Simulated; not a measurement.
**2H WS2: how far can PBE be trusted?**

Programs: an electronic-structure code.

| property | PBE | LDA | PBEsol | HSE06 | reference | PBE less reference |
|---|---|---|---|---|---|---|
| lattice parameter a (Å) | 3.188 | 3.127 | 3.146 | 3.158 | 3.153* | +1.11 % |
| c axis length (Å) | 14.888 | 12.158 | 12.694 | 14.262 | 12.323* | +21 % |
| cohesive energy (eV/atom) | 5.67 | 6.92 | 6.22 | – | – | – |
| band gap (eV), at the measured cell, all with SOC | 0.93 | 0.85 | 0.88 | 1.44 | 1.35* | -0.42 eV |
| interlayer binding energy (meV/Å²) | 0.5 | 12.7 | 3.0 | – | – | – |
| direct gap at Γ (eV), at the measured cell, all with SOC | 2.19 | 2.17 | 2.19 | 2.82 | – | – |

PBE is well off the measurement for the lattice constant a (+1.11 %); lattice parameter c (+21 %); band gap (-0.42 eV, at least halved by HSE06). Where no measured value is used, PBE differs from PBEsol by -0.55 eV/atom in the cohesive energy; from PBEsol by -83 % in the interlayer binding energy; from HSE06 by -0.63 eV in the direct gap at Γ.

A star marks values at room or unstated temperature without corrections; heat and zero-point motion as a rule enlarge cells and lower moduli and gaps.

Called well off clearly beyond 0.30 eV for the band gap (bounds picked here from the quality of each reference); the lattice constant a is called against an uncorrected reference, since a correction would as a rule widen the miss or is far smaller; the lattice parameter c is called against an uncorrected reference, since a correction would as a rule widen the miss or is far smaller.

The references are measured values: lattice constant a room temperature, lattice parameter c room temperature, band gap room temperature.

Unless a row names a cell, each level is at its own relaxed cell.

Density-functional gaps are differences of (generalised) Kohn–Sham levels.

Caveats: the cell comes from a level without a dispersion term, which matters for the spacing of layers, chains or molecules (PBE, LDA, PBEsol, HSE06). The program's density-functional and Hartree–Fock values are scalar-relativistic unless marked +SOC, with PAW data made under PBE.

References as tabulated in arXiv:1605.07067; Bastos et al. (2019), arXiv:1903.08112.
